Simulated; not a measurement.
# BS+ (triplet): one geometry, many settings, part 2 of 2

Gaussian basis; the settings change from run to run. The steps go on from the part before.

## 7. CCSD(T) on UHF/cc-pVTZ-DK

Contents of in.yaml:

```yaml
crystal:
  periodic: [false, false, false]
  atoms:
    - {symbol: B, position_ang: [0.000000, 0.000000, 0.000000]}
    - {symbol: S, position_ang: [0.000000, 0.000000, 1.607700]}
basis:
  gaussian: {orbitals: cc-pVTZ-DK, fitting: {mean_field: def2-universal-jkfit}}
total_charge: 1
magnetization: {spin_polarized: true, initial_magnetization: 2}
correlation: {method: ccsd_t, electrons: outside_noble_gas, diis_vectors: 12}
scf: {lower_state_search: off}
```

Started as:

```console
$ dft run in.yaml --threads 1 --pin off --events-out ev --progress --plain --max-ram 2393MiB
```

Log:

```text
Functional definition: HF
  name "HF"
  cite "Fock, Z. Phys. 61, 126 (1930) doi:10.1007/BF01340294"
  parent pbe
  exchange = exact_x
  correlation = 0
these checks for a lower state are left out or cut short: stability, starts, cluster_reference, orbital_swaps, neighbouring_geometries, increment
203 factors; integrals over basis functions are off by at most 2.8e-1 eV
mean field evaluation 1: about -11506.5331 eV, gradient 1.2e1 eV
mean field evaluation 2: about -11507.6415 eV, gradient 5.1e0 eV
mean field evaluation 4: about -11507.9911 eV, gradient 8.8e-1 eV
mean field evaluation 8: about -11508.0210 eV, gradient 1.7e-5 eV
mean field -11508.02098564 eV, -422.9119708054 hartree, gradient 2.5e-6 eV, S^2 2.019832; 0 other end points of the search recorded, 0 dependent functions left out
6 core orbitals not correlated: weight in the atoms' cores, before any rotation towards them, 1.000 or more for the frozen orbitals, at most 0.000 for the correlated occupied ones
reference -11508.02098564 eV, -422.9119708054 hartree; 5, 3 occupied and 53, 55 virtual orbitals, 203 factors
second order -4.80986883 eV of doubles, -0.00000000 eV of singles
cycle   1  -5.28185341 eV  change   -4.7e-1 eV  update   6.6e-2
cycle   2  -5.48553075 eV  change   -2.0e-1 eV  update   2.6e-2
cycle   3  -5.53668789 eV  change   -5.1e-2 eV  update   1.5e-2
cycle   4  -5.53700915 eV  change   -3.2e-4 eV  update   6.4e-3
cycle   5  -5.53813489 eV  change   -1.1e-3 eV  update   2.5e-3
cycle   6  -5.53896264 eV  change   -8.3e-4 eV  update   1.1e-3
cycle   7  -5.53942536 eV  change   -4.6e-4 eV  update   5.2e-4
cycle   8  -5.53953333 eV  change   -1.1e-4 eV  update   2.1e-4
cycle   9  -5.53947697 eV  change    5.6e-5 eV  update   9.3e-5
cycle  10  -5.53947865 eV  change   -1.7e-6 eV  update   3.8e-5
cycle  11  -5.53948269 eV  change   -4.0e-6 eV  update   1.2e-5
cycle  12  -5.53947934 eV  change    3.3e-6 eV  update   3.6e-6
perturbative correction -0.28607561 eV, -0.0105130848 hartree
Total energy: -11513.84654059 eV, -423.1260560011 hartree
Relativity: scalar
Checks for a lower state left out: stability, starts, cluster_reference, orbital_swaps, neighbouring_geometries, increment
```

It took 0.9 s on 1 thread of Arm Neoverse V2, shared host.

From the report: ⟨S²⟩ of the determinant 2.020 (pure triplet: 2.00); correlation -5.8256 eV; T1 0.023; largest double amplitude 0.07.

## 8. CISD/aug-cc-pVDZ

Contents of in.yaml:

```yaml
crystal:
  periodic: [false, false, false]
  atoms:
    - {symbol: B, position_ang: [0.000000, 0.000000, 0.000000]}
    - {symbol: S, position_ang: [0.000000, 0.000000, 1.607700]}
basis:
  gaussian: {orbitals: aug-cc-pVDZ}
total_charge: 1
magnetization: {spin_polarized: false, initial_magnetization: 2}
correlation: {active_space: {ras: {orbitals: [3, 2, 39], electrons: 8, max_holes: 2, max_particles: 2}, fixed_orbitals: true}}
output: {forces: true}
```

Launched as before.

Log:

```text
Functional definition: HF
  name "HF"
  cite "Fock, Z. Phys. 61, 126 (1930) doi:10.1007/BF01340294"
  parent pbe
  exchange = exact_x
  correlation = 0
510 factors; integrals over basis functions are off by at most 1.1e-3 eV
mean field evaluation 1: about -11476.5097 eV, gradient 1.2e1 eV
mean field evaluation 2: about -11476.5849 eV, gradient 1.2e1 eV
mean field evaluation 4: about -11477.7553 eV, gradient 2.1e0 eV
mean field evaluation 8: about -11477.8094 eV, gradient 1.5e-1 eV
mean field evaluation 16: about -11477.7565 eV, gradient 3.3e0 eV
mean field -11477.80962979 eV, -421.8017239560 hartree, gradient 9.5e-7 eV, S^2 2.000000; 2 other end points of the search recorded, 0 dependent functions left out
reference -11477.80962979 eV, -421.8017239560 hartree; 11, 9 occupied and 39, 41 virtual orbitals, 510 factors
state -11482.21344197 eV, -421.9635610686 hartree
the calculation of the forces begins
Total energy: -11482.21344197 eV, -421.9635610686 hartree
Atom 0 at     0.000000     0.000000     0.000000 Å, force    -0.000000    -0.000000    -4.766845 eV/Å
Atom 1 at     0.000000     0.000000     1.607700 Å, force     0.000000     0.000000     4.766845 eV/Å
Dipole moment:     0.000000    -0.000000    -0.398626 e Å
```

It took 2.6 s on 1 thread of Arm Neoverse V2, shared host.

From the report: 32,542 determinants.

## 9. CCSD/cc-pVTZ

Contents of in.yaml:

```yaml
crystal:
  periodic: [false, false, false]
  atoms:
    - {symbol: B, position_ang: [0.000000, 0.000000, 0.000000]}
    - {symbol: S, position_ang: [0.000000, 0.000000, 1.607700]}
basis:
  gaussian: {orbitals: cc-pVTZ, point_charges: [{charge: 0.50, position_ang: [2.880, -0.563, 0.301]}]}
total_charge: 1
magnetization: {spin_polarized: false, initial_magnetization: 2}
hamiltonian: {xc: {name: PBE0}}
correlation: {method: ccsd, electrons: outside_noble_gas}
output: {forces: true}
```

The command is unchanged.

Log:

```text
Functional definition: PBE0
  name "PBE0"
  cite "Adamo & Barone, J. Chem. Phys. 110, 6158 (1999) doi:10.1063/1.478522"
  cite "Perdew, Burke & Ernzerhof, Phys. Rev. Lett. 77, 3865 (1996) doi:10.1103/PhysRevLett.77.3865"
  parent pbe
  parameter a = 0.25
  parameter kappa = 0.804
  parameter beta = 0.06672455060314922
  exchange = (1 - a)*pbe_x(kappa = kappa, mu = beta*pi^2/3) + a*exact_x
  correlation = pbe_c(beta = beta)
378 factors; integrals over basis functions are off by at most 1.3e-3 eV
mean field evaluation 1: about -11490.4095 eV, gradient 2.2e1 eV
mean field evaluation 2: about -11490.5627 eV, gradient 2.1e1 eV
mean field evaluation 4: about -11491.7911 eV, gradient 5.1e0 eV
mean field evaluation 8: about -11491.8999 eV, gradient 8.9e-2 eV
mean field evaluation 16: about -11491.8999 eV, gradient 3.6e-5 eV
mean field evaluation 32: about -11491.8993 eV, gradient 2.1e-1 eV
mean field -11491.89994537 eV, -422.3195335028 hartree, gradient 4.4e-6 eV, S^2 2.000000; 2 other end points of the search recorded, 0 dependent functions left out
mean field evaluation 64: about -11476.0576 eV, gradient 4.0e-2 eV
6 core orbitals not correlated: weight in the atoms' cores, before any rotation towards them, 1.000 or more for the frozen orbitals, at most 0.000 for the correlated occupied ones
reference -11475.84547609 eV, -421.7295426389 hartree; 5, 3 occupied and 53, 55 virtual orbitals, 378 factors
second order -5.13389430 eV of doubles, -0.20672435 eV of singles
cycle   1  -5.62016592 eV  change   -2.8e-1 eV  update   6.4e-2
cycle   2  -5.77623625 eV  change   -1.6e-1 eV  update   2.2e-2
cycle   3  -5.83012210 eV  change   -5.4e-2 eV  update   1.2e-2
cycle   4  -5.83098316 eV  change   -8.6e-4 eV  update   4.8e-3
cycle   5  -5.83125251 eV  change   -2.7e-4 eV  update   2.0e-3
cycle   6  -5.83145115 eV  change   -2.0e-4 eV  update   8.0e-4
cycle   7  -5.83165116 eV  change   -2.0e-4 eV  update   3.5e-4
cycle   8  -5.83178387 eV  change   -1.3e-4 eV  update   1.6e-4
cycle   9  -5.83174365 eV  change    4.0e-5 eV  update   7.2e-5
cycle  10  -5.83175293 eV  change   -9.3e-6 eV  update   2.6e-5
cycle  11  -5.83175618 eV  change   -3.3e-6 eV  update   1.0e-5
cycle  12  -5.83175406 eV  change    2.1e-6 eV  update   4.0e-6
cycle  13  -5.83175178 eV  change    2.3e-6 eV  update   1.8e-6
cycle  14  -5.83175147 eV  change    3.1e-7 eV  update   7.5e-7
cycle  15  -5.83175179 eV  change   -3.2e-7 eV  update   3.3e-7
cycle  16  -5.83175181 eV  change   -2.3e-8 eV  update   1.2e-7
cycle  17  -5.83175188 eV  change   -6.6e-8 eV  update   6.2e-8
the calculation of the forces begins
Total energy: -11481.67722797 eV, -421.9438555675 hartree
Atom 0 at     0.000000     0.000000     0.000000 Å, force    -0.367404     0.071822    -4.047881 eV/Å
Atom 1 at     0.000000     0.000000     1.607700 Å, force    -0.179147     0.035021     4.090764 eV/Å
Dipole moment:    -0.139463     0.027263    -0.349413 e Å
```

Run time: 7.5 s. Hardware: 1 thread of Arm Neoverse V2, shared host.

From the report: correlation -5.8318 eV; T1 0.015; largest double amplitude 0.06. The orbitals are Kohn-Sham ones, so correlation energy and T1 don't compare with those on Hartree-Fock orbitals.

## 10. CCSD on ROHF/pcseg-2

Contents of in.yaml:

```yaml
crystal:
  periodic: [false, false, false]
  atoms:
    - {symbol: B, position_ang: [0.000000, 0.000000, 0.000000]}
    - {symbol: S, position_ang: [0.000000, 0.000000, 1.607700]}
basis:
  gaussian: {orbitals: pcseg-2, fitting: {mean_field: def2-universal-jkfit}}
total_charge: 1
magnetization: {spin_polarized: false, initial_magnetization: 2}
correlation: {method: ccsd, electrons: outside_noble_gas}
accuracy: high
scf: {omitted_lower_state_checks: [cluster_reference]}
```

The command is unchanged.

Log:

```text
Functional definition: HF
  name "HF"
  cite "Fock, Z. Phys. 61, 126 (1930) doi:10.1007/BF01340294"
  parent pbe
  exchange = exact_x
  correlation = 0
these checks for a lower state are left out or cut short: cluster_reference
203 factors; integrals over basis functions are off by at most 8.8e-1 eV
mean field evaluation 1: about -11476.8135 eV, gradient 1.4e1 eV
mean field evaluation 2: about -11477.7844 eV, gradient 5.6e0 eV
mean field evaluation 4: about -11478.0524 eV, gradient 6.0e-1 eV
mean field evaluation 8: about -11477.9511 eV, gradient 6.5e0 eV
mean field -11478.05526913 eV, -421.8107510354 hartree, gradient 7.0e-9 eV, S^2 2.000000; 2 other end points of the search recorded, 0 dependent functions left out
6 core orbitals not correlated: weight in the atoms' cores, before any rotation towards them, 1.000 or more for the frozen orbitals, at most 0.000 for the correlated occupied ones
reference -11478.05526913 eV, -421.8107510354 hartree; 5, 3 occupied and 53, 55 virtual orbitals, 203 factors
second order -4.72182175 eV of doubles, -0.07395972 eV of singles
cycle   1  -5.25681493 eV  change   -4.6e-1 eV  update   6.6e-2
cycle   2  -5.45389457 eV  change   -2.0e-1 eV  update   2.5e-2
cycle   3  -5.50240218 eV  change   -4.9e-2 eV  update   1.5e-2
cycle   4  -5.50146447 eV  change    9.4e-4 eV  update   5.7e-3
cycle   5  -5.50210868 eV  change   -6.4e-4 eV  update   2.0e-3
cycle   6  -5.50274057 eV  change   -6.3e-4 eV  update   8.8e-4
cycle   7  -5.50311611 eV  change   -3.8e-4 eV  update   4.2e-4
cycle   8  -5.50322563 eV  change   -1.1e-4 eV  update   1.8e-4
cycle   9  -5.50317630 eV  change    4.9e-5 eV  update   8.2e-5
cycle  10  -5.50318716 eV  change   -1.1e-5 eV  update   3.3e-5
cycle  11  -5.50319027 eV  change   -3.1e-6 eV  update   1.3e-5
cycle  12  -5.50318653 eV  change    3.7e-6 eV  update   4.4e-6
cycle  13  -5.50318263 eV  change    3.9e-6 eV  update   2.1e-6
cycle  14  -5.50318209 eV  change    5.4e-7 eV  update   9.1e-7
cycle  15  -5.50318263 eV  change   -5.3e-7 eV  update   3.9e-7
cycle  16  -5.50318284 eV  change   -2.1e-7 eV  update   1.3e-7
cycle  17  -5.50318285 eV  change   -1.4e-8 eV  update   6.6e-8
cycle  18  -5.50318284 eV  change    1.2e-8 eV  update   3.6e-8
cycle  19  -5.50318282 eV  change    1.4e-8 eV  update   2.3e-8
cycle  20  -5.50318283 eV  change   -4.1e-9 eV  update   4.0e-8
cycle  21  -5.50318283 eV  change   -4.8e-9 eV  update   1.4e-8
cycle  22  -5.50318283 eV  change   6.4e-10 eV  update   5.0e-9
cycle  23  -5.50318283 eV  change   -1.9e-9 eV  update   2.3e-9
cycle  24  -5.50318283 eV  change   2.1e-10 eV  update  9.4e-10
Total energy: -11483.55845197 eV, -422.0129892743 hartree
Checks for a lower state left out: cluster_reference
```

Run time: 1.1 s. Hardware: 1 thread of Arm Neoverse V2, shared host.

From the report: correlation -5.5032 eV; T1 0.025; largest double amplitude 0.07.

## 11. All runs side by side

```
                                                 level         correlated  functions  energy (eV)    time
                                         CISDTQ/STO-3G            valence         14  -11354.4830  0.36 s
                                  MRCISD+Q(8,6)/STO-3G  outside noble gas         14  -11354.4888  0.39 s
                                   NEVPT2(6,6)/cc-pVDZ  outside noble gas         32  -11481.6579   0.6 s
                                 CCSDT on UHF/def2-SVP  outside noble gas         32  -11478.3731   1.5 s
                                    BCCD on UHF/STO-3G  outside noble gas         14  -11354.3102  0.33 s
                             CCSD(T) on UHF/cc-pVTZ-DK  outside noble gas         64  -11513.8465   0.9 s
                                      CISD/aug-cc-pVDZ  outside noble gas         50  -11482.2134   2.6 s
CCSD/cc-pVTZ (beside a point charge, on PBE0 orbitals)  outside noble gas         64  -11481.6772   7.5 s
                                  CCSD on ROHF/pcseg-2  outside noble gas         64  -11483.5585   1.1 s
```

## 12. Summary of results

What follows sums up all 2 parts.

| quantity | value |
| --- | --- |
| runs | 9 |
| quickest | BCCD on UHF/STO-3G, 0.33 s |
| slowest | CCSD/cc-pVTZ (beside a point charge, on PBE0 orbitals), 7.5 s |

In words: Total energies in different bases, with other cores or another treatment of relativity can't be set against each other. CCSD/cc-pVTZ (beside a point charge, on PBE0 orbitals) took 23 times as long as BCCD on UHF/STO-3G; the jobs differ in more than the method.
